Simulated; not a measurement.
# Property card for Au

Au:
```
Au
1.0
    0.00000     2.06197     2.06197
    2.06197     0.00000     2.06197
    2.06197     2.06197     0.00000
Au
1
Direct
  0.00000   0.00000   0.00000
```

Space group Fm-3m (No. 225), fcc (Cu type); conventional cell a = b = c = 4.1239 Å, α = β = γ = 90.00°.

Method: r²SCAN in a plane-wave PAW code. Geometry: relaxed at this level of theory. Other levels are named where they apply.

**Cell and energy**

| Quantity | Result |
|---|---|
| Volume per atom | 17.53 Å³ |
| Density | 18.65 g/cm³ |

**Electronic structure**

| Property | Result |
|---|---|
| Electronic character | metallic (no gap) |
| Density of states at the Fermi level | 0.27 states/eV per atom (mean over ±0.08 eV) |
| Gap with spin–orbit coupling | none (metallic) |

**Mechanics**

| Property | Result |
|---|---|
| Bulk modulus (Birch–Murnaghan fit) | 153 GPa |
| Pressure derivative B′ | 5.9 |
| Elastic constants (relaxed ions, GPa) | C11 = 168, C12 = 147, C44 = 25.1 |
| Mechanical stability | stable (all eigenvalues of C positive) |
| Hill bulk and shear moduli | 154 and 17.7 GPa |
| Young's modulus | 51.2 GPa |
| Poisson's ratio | 0.44 |
| Debye temperature from the elastic constants | 127 K |

Measured values beside these (the calculation is for a static lattice, so differences also hold thermal and zero-point effects unless the basis says static lattice):

| quantity | measured | r²SCAN | basis and source |
|---|---|---|---|
| a (Å) | 4.062 | 4.124 | static lattice; 0 K; static lattice: zero-point anharmonic expansion removed; as given in Daniel Mejia-Rodriguez, S. B. Trickey, Physical review. B. (2018), arXiv:1807.09216 |
| B₀ (GPa) | 182 | 153 | static lattice; 0 K; 0 K value with the zero-point phonon effect removed; as given in Daniel Mejia-Rodriguez, S. B. Trickey, Physical review. B. (2018), arXiv:1807.09216 |
| C11 (GPa) | 202 | 168 | 0 K or low temperature; 0 K; extrapolated to 0 K; zero-point effects included; as given in Cristiano Malica, Andrea Dal Corso, Journal of Physics Condensed Matter (2021), arXiv:2109.00459 |
| C12 (GPa) | 170 | 147 | 0 K or low temperature; 0 K; extrapolated to 0 K; zero-point effects included; as given in Cristiano Malica, Andrea Dal Corso, Journal of Physics Condensed Matter (2021), arXiv:2109.00459 |
| C44 (GPa) | 45.4 | 25.1 | 0 K or low temperature; 0 K; extrapolated to 0 K; zero-point effects included; as given in Cristiano Malica, Andrea Dal Corso, Journal of Physics Condensed Matter (2021), arXiv:2109.00459 |

The cell was relaxed with r²SCAN under the symmetry of its start. As this level gives no gap, shear constants depend on the k-mesh and smearing (Fermi–Dirac, 0.1 eV here). Spin–orbit coupling is left out wherever it is not named.

Potentials: the later of the program's two PAW sets.
